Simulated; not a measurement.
# CHSi (quartet): one geometry, many settings at distance C2–H3 = 1.780 Å, part 2 of 2

Gaussian basis; the settings change from run to run. Earlier steps stand in the parts before.

### 8 CCSD(T) on ROHF/6-31G

in.yaml reads:

```yaml
crystal:
  periodic: [false, false, false]
  atoms:
    - {symbol: Si, position_ang: [0.000000, 0.021320, 0.629697]}
    - {symbol: C, position_ang: [0.000000, -0.138256, -1.256090]}
    - {symbol: H, position_ang: [0.000000, 1.053392, -2.578352]}
basis:
  gaussian: {orbitals: 6-31G}
magnetization: {spin_polarized: false, initial_magnetization: 3}
correlation: {method: ccsd_t, electrons: all, diis_vectors: 2}
accuracy: high
scf: {lower_state_search: light}
output: {forces: true}
```

The run is started by

```
$ dft run in.yaml --threads 1 --pin off --events-out ev --progress --plain --max-ram 2393MiB
```

Standard output, shortened:

```text
Functional definition: HF
  name "HF"
  cite "Fock, Z. Phys. 61, 126 (1930) doi:10.1007/BF01340294"
  parent pbe
[...]
527 factors; integrals over basis functions are off by at most 3.8e-9 eV
[...]
mean field -8899.77951296 eV, -327.0608646140 hartree, gradient 8.9e-8 eV, S^2 3.750000; 13 other end points of the search recorded, 0 dependent functions left out
[...]
determinant -8899.77951296 eV, -327.0608646140 hartree, with singles and doubles -8903.44505896 eV, -327.1955709448 hartree
determinant -8899.21968532 eV, -327.0402913276 hartree, with singles and doubles -8902.93157803 eV, -327.1767008688 hartree
determinant -8897.86973249 eV, -326.9906814765 hartree, with singles and doubles -8902.18820299 eV, -327.1493823399 hartree
determinant -8896.89744453 eV, -326.9549505527 hartree, with singles and doubles -8901.18288375 eV, -327.1124375393 hartree
[...]
determinant -8899.77951296 eV, -327.0608646140 hartree, with singles and doubles -8903.45697335 eV, -327.1960087906 hartree
determinant -8899.21968532 eV, -327.0402913276 hartree, with singles and doubles -8902.94489504 eV, -327.1771902599 hartree
[...]
reference -8899.77951296 eV, -327.0608646140 hartree; 12, 9 occupied and 12, 15 virtual orbitals, 527 factors
second order -2.65872822 eV of doubles, -0.02909583 eV of singles
cycle   1  -3.67745703 eV  change    3.4e-6 eV  update   4.4e-6
[...]
cycle  25  -3.67745499 eV  change  -4.1e-10 eV  update  8.6e-10
perturbative correction -0.13904205 eV, -0.0051097012 hartree
[...]
Total energy: -8903.59601000 eV, -327.2011182935 hartree
Atom 0 at     0.000000     0.021320     0.629697 Å, force    -0.000000     0.339852     1.009072 eV/Å
Atom 1 at     0.000000    -0.138256    -1.256090 Å, force     0.000000     1.279963    -3.209123 eV/Å
Atom 2 at     0.000000     1.053392    -2.578352 Å, force    -0.000000    -1.619816     2.200050 eV/Å
Dipole moment:    -0.000000    -0.086454     0.155148 e Å
```

Run time: 4.7 s. Hardware: 1 thread of Arm Neoverse V2, shared host.

From the report: correlation -3.8165 eV; T1 0.027; largest double amplitude 0.09.

### 9 CASSCF(3,7)/6-31G

Changes to in.yaml since step 8:

```diff
@@ -9,4 +9,3 @@
 magnetization: {spin_polarized: false, initial_magnetization: 3}
-correlation: {method: ccsd_t, electrons: all, diis_vectors: 2}
-accuracy: high
+correlation: {active_space: {window: {electrons: 3, orbitals: 7}}}
 scf: {lower_state_search: light}
```

Same command.

Standard output, shortened:

```text
Functional definition: HF
  name "HF"
  cite "Fock, Z. Phys. 61, 126 (1930) doi:10.1007/BF01340294"
  parent pbe
[...]
299 factors; integrals over basis functions are off by at most 1.8e-4 eV
[...]
mean field -8899.77942675 eV, -327.0608614459 hartree, gradient 2.1e-6 eV, S^2 3.750000; 11 other end points of the search recorded, 0 dependent functions left out
reference -8899.77942675 eV, -327.0608614459 hartree; 12, 9 occupied and 12, 15 virtual orbitals, 299 factors
state -8899.98141762 eV, -327.0682844733 hartree
[...]
Total energy: -8899.98141762 eV, -327.0682844733 hartree
Atom 0 at     0.000000     0.021320     0.629697 Å, force     0.000000     0.269150     0.828450 eV/Å
Atom 1 at     0.000000    -0.138256    -1.256090 Å, force    -0.000000     2.449034    -4.159560 eV/Å
Atom 2 at     0.000000     1.053392    -2.578352 Å, force     0.000000    -2.718184     3.331110 eV/Å
Dipole moment:    -0.000000    -0.093777     0.207107 e Å
```

It took 1.3 s on 1 thread of Arm Neoverse V2, shared host.

From the report: 35 determinants; active occupations 1.00, 0.99, 0.99, 0.01, 0.01, 0.00, 0.00.

### 10 CCSD(T) on ROHF/6-31G

Changes to in.yaml since step 9:

```diff
@@ -9,4 +9,2 @@
 magnetization: {spin_polarized: false, initial_magnetization: 3}
-correlation: {active_space: {window: {electrons: 3, orbitals: 7}}}
-scf: {lower_state_search: light}
-output: {forces: true}
+correlation: {method: ccsd_t, electrons: all, diis_vectors: 4}
```

The command is unchanged.

Standard output, shortened:

```text
Functional definition: HF
  name "HF"
  cite "Fock, Z. Phys. 61, 126 (1930) doi:10.1007/BF01340294"
  parent pbe
[...]
299 factors; integrals over basis functions are off by at most 1.8e-4 eV
[...]
mean field -8899.77942675 eV, -327.0608614459 hartree, gradient 2.1e-6 eV, S^2 3.750000; 13 other end points of the search recorded, 0 dependent functions left out
[...]
determinant -8899.77942675 eV, -327.0608614459 hartree, with singles and doubles -8903.44497830 eV, -327.1955679807 hartree
determinant -8899.21959942 eV, -327.0402881710 hartree, with singles and doubles -8902.93150192 eV, -327.1766980720 hartree
determinant -8897.86958090 eV, -326.9906759055 hartree, with singles and doubles -8902.18806666 eV, -327.1493773299 hartree
determinant -8896.89733593 eV, -326.9549465619 hartree, with singles and doubles -8901.18275491 eV, -327.1124328046 hartree
determinant -8896.42644923 eV, -326.9376417949 hartree, with singles and doubles -8900.22298717 eV, -327.0771619907 hartree
determinant -8899.77942675 eV, -327.0608614459 hartree, with singles and doubles -8903.45689141 eV, -327.1960057795 hartree
determinant -8899.21959942 eV, -327.0402881710 hartree, with singles and doubles -8902.94481932 eV, -327.1771874771 hartree
[...]
reference -8899.77942675 eV, -327.0608614459 hartree; 12, 9 occupied and 12, 15 virtual orbitals, 299 factors
second order -2.65870209 eV of doubles, -0.02909536 eV of singles
cycle   1  -3.67746137 eV  change    3.3e-6 eV  update   4.4e-6
perturbative correction -0.13904046 eV, -0.0051096426 hartree
Total energy: -8903.59592858 eV, -327.2011153012 hartree
```

Run time: 2 s. Hardware: 1 thread of Arm Neoverse V2, shared host.

From the report: correlation -3.8165 eV; T1 0.027; largest double amplitude 0.09.

### 11 The runs in one table

Where basis and cores are those of an earlier FCI/6-31G run (-8903.5325 eV), and the state is the same kind, the miss against it is given. † marks a result that the program doubts.

```csv
level,correlated,functions,energy (eV),from FCI (meV),time
"NEVPT4(SD)(9,6)/6-31G*",outside noble gas,36,-8905.4854,,0.45 s
"MRCISD+Q(relaxed)(9,6)/6-31G* (lowest root of an average, beside a point charge)",outside noble gas,36,-8907.0243,,4.9 s
CCSD on ROHF/6-31G †,outside noble gas,24,-8903.3339,198.7,1.1 s
CCSD(T) on ROHF/6-31G,all,24,-8903.5960,,4.6 s
CCSDT(Q)/B on ROHF/6-31G (beside a point charge),outside noble gas,24,-8903.7490,,3.1 s
"CASSCF(9,7)/6-31G (mean of several states)",,24,-8899.8858,,0.69 s
CCSD(T) on ROHF/6-31G,all,24,-8903.5960,,4.7 s
"CASSCF(3,7)/6-31G",,24,-8899.9814,3551.1,1.3 s
CCSD(T) on ROHF/6-31G,all,24,-8903.5959,,2 s
```

### 12 Outcome

What follows sums up all 2 parts.

| quantity | value |
| --- | --- |
| runs | 9 |
| quickest | NEVPT4(SD)(9,6)/6-31G*, 0.45 s |
| slowest | MRCISD+Q(relaxed)(9,6)/6-31G* (lowest root of an average, beside a point charge), 4.9 s |

Total energies in different bases, with other cores or another treatment of relativity can't be set against each other. MRCISD+Q(relaxed)(9,6)/6-31G* (lowest root of an average, beside a point charge) took 11 times as long as NEVPT4(SD)(9,6)/6-31G*; the jobs differ in more than the method. Hartree-Fock, CASSCF and CASCI lack dynamic correlation by design.
